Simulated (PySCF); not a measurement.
# RPA@PBE/STO-3G run of CH2O− (SMILES [CH2][O-])

What is the energy change on altering one bond length of CH2O− at RPA@PBE/STO-3G? 

Program for the calculation: PySCF 2.14.0.

### Step 1. Starting point

CH2O− has 4 atoms, charge -1, and is taken as a doublet. As SMILES, `[CH2][O-]`. The shape is that of a GFN2-xTB optimisation.

Bond lengths: C1–O2 1.311 Å, C1–H3 1.124 Å, C1–H4 1.124 Å. Angles: O2–C1–H3 118.5°, O2–C1–H4 118.5°, H3–C1–H4 110.3°.

### Step 2. The energy at RPA@PBE/STO-3G

Contents of start.xyz:

```xyz
4
CH2O
C      0.036110    -0.032540    -0.180550
O      1.007360     0.694860     0.314680
H     -0.979250     0.436130    -0.296840
H     -0.064230    -1.098450     0.162710
```

Contents of job.py:

```python
# [CH2][O-]
from pyscf import gto, dft
from pyscf.gw.urpa import URPA

mol = gto.M(
    atom='start.xyz',
    spin=1,
    verbose=4,
    max_memory=1860,
    basis='sto-3g',
    charge=-1,
)

calc0 = dft.UKS(mol)
calc0.xc = 'pbe'
calc0.conv_tol = 1e-10
calc0.grids.level = 5
calc0.kernel()
if not calc0.converged:
    calc0 = calc0.newton().run(calc0.mo_coeff, calc0.mo_occ)

rpa = URPA(calc0, frozen=2)
rpa.kernel()
e_exx = calc0.to_hf().energy_tot(calc0.make_rdm1())
e_tot = e_exx + rpa.e_corr
print(f'total energy: {e_tot:.8f} hartree')
```

Command:

```
OMP_NUM_THREADS=1 python job.py
```

Log:

```text
PySCF version 2.14.0

[INPUT] num. atoms = 4
[INPUT] num. electrons = 17
[INPUT] charge = -1
[INPUT] spin (= nelec alpha-beta = 2S) = 1
[INPUT] symmetry False subgroup None
[INPUT] Mole.unit = angstrom
[INPUT] Symbol           X                Y                Z      unit          X                Y                Z       unit  Magmom
[INPUT]  1 C      0.036110000000  -0.032540000000  -0.180550000000 AA    0.068238010358  -0.061491688093  -0.341190051790 Bohr   0.0
[INPUT]  2 O      1.007360000000   0.694860000000   0.314680000000 AA    1.903634508842   1.313095094915   0.594659016878 Bohr   0.0
[INPUT]  3 H     -0.979250000000   0.436130000000  -0.296840000000 AA   -1.850514307480   0.824166254707  -0.560946302816 Bohr   0.0
[INPUT]  4 H     -0.064230000000  -1.098450000000   0.162710000000 AA   -0.121377108981  -2.075769661528   0.307477337728 Bohr   0.0

nuclear repulsion = 29.3577171283819
number of shells = 8
number of NR pGTOs = 36
number of NR cGTOs = 12
basis = sto-3g
ecp = {}

******** <class 'pyscf.dft.uks.UKS'> ********
method = UKS
initial guess = minao
damping factor = 0
level_shift factor = 0
DIIS = <class 'pyscf.scf.diis.CDIIS'>
diis_start_cycle = 1
diis_space = 8
diis_damp = 0
SCF conv_tol = 1e-10
SCF conv_tol_grad = None
SCF max_cycles = 50
direct_scf = True
direct_scf_tol = 1e-13
number electrons alpha = 9  beta = 8
XC library pyscf.dft.libxc version 7.0.0
    S. Lehtola, C. Steigemann, M. J.T. Oliveira, and M. A.L. Marques.,  SoftwareX 7, 1–5 (2018)
XC functionals = pbe
    J. P. Perdew, K. Burke, and M. Ernzerhof.,  Phys. Rev. Lett. 77, 3865 (1996)
    J. P. Perdew, K. Burke, and M. Ernzerhof.,  Phys. Rev. Lett. 78, 1396 (1997)
    J. P. Perdew, K. Burke, and M. Ernzerhof.,  Phys. Rev. Lett. 77, 3865 (1996)
    J. P. Perdew, K. Burke, and M. Ernzerhof.,  Phys. Rev. Lett. 78, 1396 (1997)
radial grids:
    Treutler-Ahlrichs [JCP 102, 346 (1995); DOI:10.1063/1.469408] (M4) radial grids

becke partition: Becke, JCP 88, 2547 (1988); DOI:10.1063/1.454033
pruning grids: <function nwchem_prune>
grids dens level: 5
symmetrized grids: False
atomic radii adjust function: <function treutler_atomic_radii_adjust>
small_rho_cutoff = 0
Set gradient conv threshold to 1e-05
tot grids = 133040
init E= -112.840826799565
[... the frontier-level lines of each cycle are left out ...]

cycle= 1 E= -112.482107097727  delta_E= 0.359  |g|= 0.38  |ddm|= 1.88
cycle= 2 E= -111.643072331807  delta_E= 0.839  |g|= 1.35  |ddm|= 2.57
cycle= 3 E= -112.59659279635  delta_E= -0.954  |g|= 0.146  |ddm|=  1.9
cycle= 4 E= -112.611411367053  delta_E= -0.0148  |g|= 0.0289  |ddm|= 0.231
cycle= 5 E= -112.611866961704  delta_E= -0.000456  |g|= 0.00958  |ddm|= 0.0242
cycle= 6 E= -112.611932183705  delta_E= -6.52e-05  |g|= 0.000211  |ddm|= 0.0146
cycle= 7 E= -112.611932210648  delta_E= -2.69e-08  |g|= 0.000157  |ddm|= 0.000586
cycle= 8 E= -112.611932226953  delta_E= -1.63e-08  |g|= 1.22e-05  |ddm|= 0.00024
cycle= 9 E= -112.611932227079  delta_E= -1.26e-10  |g|= 7.87e-07  |ddm|= 2.71e-05
cycle= 10 E= -112.611932227079  delta_E= -7.96e-13  |g|= 1.67e-07  |ddm|= 2.18e-06
Extra cycle  E= -112.611932227079  delta_E= 5.68e-14  |g|= 2.49e-07  |ddm|= 6.07e-07
converged SCF energy = -112.611932227079  <S^2> = 0.75048865  2S+1 = 2.0004886

******** <class 'pyscf.gw.urpa.URPA'> ********
nocc = (np.int64(7), np.int64(6)), nmo = (10, 10)
frozen orbitals 2
mem_avail = 1725.05  mem_blk = 0.00  auxlen = 124

******** <class 'pyscf.df.df.DF'> ********
auxbasis = auxmol.basis = {'C': 'def2-svp-ri', 'H': 'def2-svp-ri', 'O': 'def2-svp-ri'}
Lowest orbital energy difference: ( 3.1375e-01,  1.3751e-01)
E(URPA) = -112.284410276552  E_corr = -0.166338887391165  E_hf = -112.118071389161
total energy: -112.28124013 hartree
```

It took 4.2 s on 1 thread of Arm Neoverse N1, shared host; peak memory 0.17 GiB.

### Step 3. The distorted shape

Contents of mol.xyz:

```xyz
4
CH2O
C     -0.158119    -0.178004    -0.279585
O      1.007360     0.694860     0.314680
H     -1.173479     0.290666    -0.395875
H     -0.258459    -1.243914     0.063675
```

Contents of input.py:

```python
from pyscf import gto, dft
from pyscf.gw.urpa import URPA

mol = gto.M(
    atom='mol.xyz',
    max_memory=1860,
    verbose=4,
    basis='sto-3g',
    charge=-1,
    spin=1,
)

ks = dft.UKS(mol)
ks.xc = 'pbe'
ks.conv_tol = 1e-10
ks.grids.level = 5
ks.kernel()
if not ks.converged:
    ks = ks.newton().run(ks.mo_coeff, ks.mo_occ)

rpa = URPA(ks, frozen=2)
rpa.kernel()
e_exx = ks.to_hf().energy_tot(ks.make_rdm1())
energy = e_exx + rpa.e_corr
print('E = %.10f Eh' % energy)
```

Command:

```
OMP_NUM_THREADS=1 python input.py
```

Log:

```text
PySCF version 2.14.0

[INPUT] num. atoms = 4
[INPUT] num. electrons = 17
[INPUT] charge = -1
[INPUT] spin (= nelec alpha-beta = 2S) = 1
[INPUT] symmetry False subgroup None
[INPUT] Mole.unit = angstrom
[INPUT] Symbol           X                Y                Z      unit          X                Y                Z       unit  Magmom
[INPUT]  1 C     -0.158119000000  -0.178004000000  -0.279585000000 AA   -0.298801605090  -0.336378809077  -0.528339078537 Bohr   0.0
[INPUT]  2 O      1.007360000000   0.694860000000   0.314680000000 AA    1.903634508842   1.313095094915   0.594659016878 Bohr   0.0
[INPUT]  3 H     -1.173479000000   0.290666000000  -0.395875000000 AA   -2.217553922928   0.549279133723  -0.748095329562 Bohr   0.0
[INPUT]  4 H     -0.258459000000  -1.243914000000   0.063675000000 AA   -0.488416724429  -2.350656782512   0.120328310982 Bohr   0.0

nuclear repulsion = 25.721108999073
number of shells = 8
number of NR pGTOs = 36
number of NR cGTOs = 12
basis = sto-3g
ecp = {}

******** <class 'pyscf.dft.uks.UKS'> ********
method = UKS
initial guess = minao
damping factor = 0
level_shift factor = 0
DIIS = <class 'pyscf.scf.diis.CDIIS'>
diis_start_cycle = 1
diis_space = 8
diis_damp = 0
SCF conv_tol = 1e-10
SCF conv_tol_grad = None
SCF max_cycles = 50
direct_scf = True
direct_scf_tol = 1e-13
number electrons alpha = 9  beta = 8
XC library pyscf.dft.libxc version 7.0.0
    S. Lehtola, C. Steigemann, M. J.T. Oliveira, and M. A.L. Marques.,  SoftwareX 7, 1–5 (2018)
XC functionals = pbe
    J. P. Perdew, K. Burke, and M. Ernzerhof.,  Phys. Rev. Lett. 77, 3865 (1996)
    J. P. Perdew, K. Burke, and M. Ernzerhof.,  Phys. Rev. Lett. 78, 1396 (1997)
    J. P. Perdew, K. Burke, and M. Ernzerhof.,  Phys. Rev. Lett. 77, 3865 (1996)
    J. P. Perdew, K. Burke, and M. Ernzerhof.,  Phys. Rev. Lett. 78, 1396 (1997)
radial grids:
    Treutler-Ahlrichs [JCP 102, 346 (1995); DOI:10.1063/1.469408] (M4) radial grids

becke partition: Becke, JCP 88, 2547 (1988); DOI:10.1063/1.454033
pruning grids: <function nwchem_prune>
grids dens level: 5
symmetrized grids: False
atomic radii adjust function: <function treutler_atomic_radii_adjust>
small_rho_cutoff = 0
Set gradient conv threshold to 1e-05
tot grids = 133040
init E= -112.562089413827
[... the frontier-level lines of each cycle are left out ...]

cycle= 1 E= -112.397238575294  delta_E= 0.165  |g|= 0.423  |ddm|= 1.77
cycle= 2 E= -108.385330241054  delta_E= 4.01  |g|= 2.48  |ddm|= 4.46
cycle= 3 E= -112.459152641833  delta_E= -4.07  |g|= 0.403  |ddm|= 3.89
cycle= 4 E= -112.574614365346  delta_E= -0.115  |g|= 0.093  |ddm|= 0.451
cycle= 5 E= -112.581387281107  delta_E= -0.00677  |g|= 0.0328  |ddm|= 0.125
cycle= 6 E= -112.582114341984  delta_E= -0.000727  |g|= 0.0076  |ddm|= 0.0539
cycle= 7 E= -112.582156255659  delta_E= -4.19e-05  |g|= 0.00023  |ddm|= 0.0103
cycle= 8 E= -112.582156311371  delta_E= -5.57e-08  |g|= 0.000114  |ddm|= 0.000571
cycle= 9 E= -112.58215632217  delta_E= -1.08e-08  |g|= 5.79e-06  |ddm|= 0.000209
cycle= 10 E= -112.582156322234  delta_E= -6.35e-11  |g|= 3.17e-06  |ddm|= 2.85e-05
Extra cycle  E= -112.582156322155  delta_E= 7.86e-11  |g|= 1.1e-05  |ddm|= 1.99e-05
converged SCF energy = -112.582156322155  <S^2> = 0.75046169  2S+1 = 2.0004616

******** <class 'pyscf.gw.urpa.URPA'> ********
nocc = (np.int64(7), np.int64(6)), nmo = (10, 10)
frozen orbitals 2
mem_avail = 1725.05  mem_blk = 0.00  auxlen = 124

******** <class 'pyscf.df.df.DF'> ********
auxbasis = auxmol.basis = {'O': 'def2-svp-ri', 'H': 'def2-svp-ri', 'C': 'def2-svp-ri'}
Lowest orbital energy difference: ( 2.4897e-01,  7.4584e-02)
E(URPA) = -112.265073262336  E_corr = -0.200243572572163  E_hf = -112.064829689764
E = -112.2617943183 Eh
```

Wall time 4.2 s (1 thread of Arm Neoverse N1, shared host); peak memory 0.17 GiB.

### Step 4. What came out

Level: RPA@PBE/STO-3G, 2 core orbitals frozen.

```
                                                                    quantity          value
                                                   first shape: total energy  -112.28124 Eh
    first shape: HOMO energy (PBE Kohn–Sham orbitals) (highest over α and β)       11.60 eV
     first shape: LUMO energy (PBE Kohn–Sham orbitals) (lowest over α and β)       13.41 eV
                               first shape: RPA correlation energy (valence)     -166.3 mEh
                                                           first shape: ⟨S²⟩          0.750
                                               distorted shape: total energy  -112.26179 Eh
distorted shape: HOMO energy (PBE Kohn–Sham orbitals) (highest over α and β)       10.30 eV
 distorted shape: LUMO energy (PBE Kohn–Sham orbitals) (lowest over α and β)       12.03 eV
                           distorted shape: RPA correlation energy (valence)     -200.2 mEh
                                                       distorted shape: ⟨S²⟩          0.750
           energy change with the C1–O2 bond stretched from 1.311 to 1.573 Å       0.529 eV
```

What this shows: With the C1–O2 bond stretched from 1.311 to 1.573 Å the energy rises by 0.53 eV (51.1 kJ/mol). The first shape isn't relaxed at this level, so the change isn't measured from a minimum. The HOMO of this anion lies above zero, so its frontier levels hang on the basis. The HOMO (first shape) lies at positive energy, 11.60 eV, as semi-local functionals often give for anions: the electron is unbound at this level or held by a compact basis; values depend on the basis. The HOMO (distorted shape) lies at positive energy, 10.30 eV, as semi-local functionals often give for anions: the electron is unbound at this level or held by a compact basis; values depend on the basis.
